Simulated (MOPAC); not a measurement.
A run for MOPAC: AM1 on FHO (SMILES OF), a point of a bond scan (R = 4.574 Å).

```
AM1 1SCF PRECISE CHARGE=0 THREADS=1
FHO

O     -0.59212445 1     0.38933346 1     0.00000000 1
F      3.40850214 1    -1.82842590 1     0.00000000 1
H     -1.18564668 1    -0.38122069 1     0.00000000 1
```

Program output:

```
*******************************************************************************
 **                                                                           **
 **                              MOPAC v23.2.5                                **
 **                                                                           **
 *******************************************************************************
 ** MOPAC's Digital Object Identifier: https://doi.org/10.5281/zenodo.6511958 **
 **                                                                           **
 ** Please cite the open-source release paper for use of this MOPAC version:  **
 ** J. E. Moussa and J. J. P. Stewart (2026)                                  **
 ** MOPAC: An open-source semiempirical molecular orbital program             **
 ** J. Open Source Softw., 11(119), 8025, https://doi.org/10.21105/joss.08025 **
 *******************************************************************************

                              AM1 CALCULATION RESULTS

 *******************************************************************************
 *  AM1        - The AM1 Hamiltonian to be used
 *
 *
 *
 *                 CHARGE ON SYSTEM = 0
 *
 *
 *
 *  PRECISE    - TIGHTER CRITERIA TO BE USED
 *  1SCF       - DO 1 SCF AND THEN STOP
 *  THREADS=1  - MULTI-THREADING NOT USED
 *  T=         - A TIME OF 172800.0 SECONDS REQUESTED
 *  DUMP=N     - RESTART FILE WRITTEN EVERY 7200.0 SECONDS REQUESTED
 *******************************************************************************
AM1 1SCF PRECISE CHARGE=0 THREADS=1
 FHO

   ATOM   CHEMICAL          X               Y               Z
  NUMBER   SYMBOL      (ANGSTROMS)     (ANGSTROMS)     (ANGSTROMS)

     1       O         -0.59212445  *   0.38933346  *   0.00000000  *
     2       F          3.40850214  *  -1.82842590  *   0.00000000  *
     3       H         -1.18564668  *  -0.38122069  *   0.00000000  *



          CARTESIAN COORDINATES

    NO.       ATOM           X           Y           Z

     1         O         -0.5921      0.3893      0.0000
     2         F          3.4085     -1.8284      0.0000
     3         H         -1.1856     -0.3812      0.0000

  H: (AM1): M.J.S. DEWAR ET AL, J. AM. CHEM. SOC. 107 3902-3909 (1985)
  O: (AM1): M.J.S. DEWAR ET AL, J. AM. CHEM. SOC. 107 3902-3909 (1985)
  F: (AM1): M.J.S. DEWAR AND E. G. ZOEBISCH, THEOCHEM, 180, 1 (1988).

           Empirical Formula: H O F  =     3 atoms



      MOLECULAR POINT GROUP   :   Cs


      RHF CALCULATION, NO. OF DOUBLY OCCUPIED LEVELS = 7



 ALL CONVERGERS ARE NOW FORCED ON
 SHIFT=10, PULAY ON, CAMP-KING ON
 AND ITERATION COUNTER RESET



 -------------------------------------------------------------------------------
 AM1 1SCF PRECISE CHARGE=0 THREADS=1
 FHO



     1SCF WAS SPECIFIED, SO BFGS WAS NOT USED
     SCF FIELD WAS ACHIEVED


                              AM1 CALCULATION
                                                       MOPAC v23.2.5 Linux




          FINAL HEAT OF FORMATION =        162.68583 KCAL/MOL =     680.67753 KJ/MOL


          COSMO AREA              =         78.35 SQUARE ANGSTROMS
          COSMO VOLUME            =         48.51 CUBIC ANGSTROMS

          IONIZATION POTENTIAL    =          9.785891 EV
          HOMO LUMO ENERGIES (EV) =         -9.786 -6.687
          NO. OF FILLED LEVELS    =          7
          MOLECULAR WEIGHT        =         36.0057         POINT GROUP:  Cs

          MOLECULAR DIMENSIONS (Angstroms)

            Atom       Atom       Distance
            H     3    F     2     4.81670
            F     2    O     1     0.91328
            O     1    F     2     0.00000


          SCF CALCULATIONS        =          1





   ATOM   CHEMICAL          X               Y               Z
  NUMBER   SYMBOL      (ANGSTROMS)     (ANGSTROMS)     (ANGSTROMS)

     1       O         -0.59212445  *   0.38933346  *   0.00000000  *
     2       F          3.40850214  *  -1.82842590  *   0.00000000  *
     3       H         -1.18564668  *  -0.38122069  *   0.00000000  *

                             CARTESIAN COORDINATES

   1    O       -0.592124450     0.389333460     0.000000000
   2    F        3.408502140    -1.828425900     0.000000000
   3    H       -1.185646680    -0.381220690     0.000000000


           Empirical Formula: H O F  =     3 atoms



      MOLECULAR POINT GROUP   :   Cs


                  EIGENVALUES
 -43.67372 -35.47890 -17.76056 -13.99648 -13.83682 -13.83339  -9.78589  -6.68676
   3.81774


              NET ATOMIC CHARGES AND DIPOLE CONTRIBUTIONS

  ATOM NO.   TYPE          CHARGE      No. of ELECS.   s-Pop       p-Pop
    1          O          -0.096159        6.0962     1.93920     4.15696
    2          F          -0.111395        7.1114     2.00000     5.11140
    3          H           0.207554        0.7924     0.79245
 DIPOLE           X         Y         Z       TOTAL
 POINT-CHG.    -2.732     0.418     0.000     2.764
 HYBRID        -0.316    -0.432    -0.001     0.535
 SUM           -3.048    -0.013    -0.001     3.048


          ATOMIC ORBITAL ELECTRON POPULATIONS

     Atom    s        px        py        pz
    1  O   1.93920   1.02494   1.13388   1.99815
    2  F   2.00000   1.85983   1.73563   1.51594
    3  H   0.79245

 **********************
 *                    *
 * JOB ENDED NORMALLY *
 *                    *
 **********************




 == MOPAC DONE ==
```

The run finished.

Cost: about 0.20 core-seconds (a rough figure).
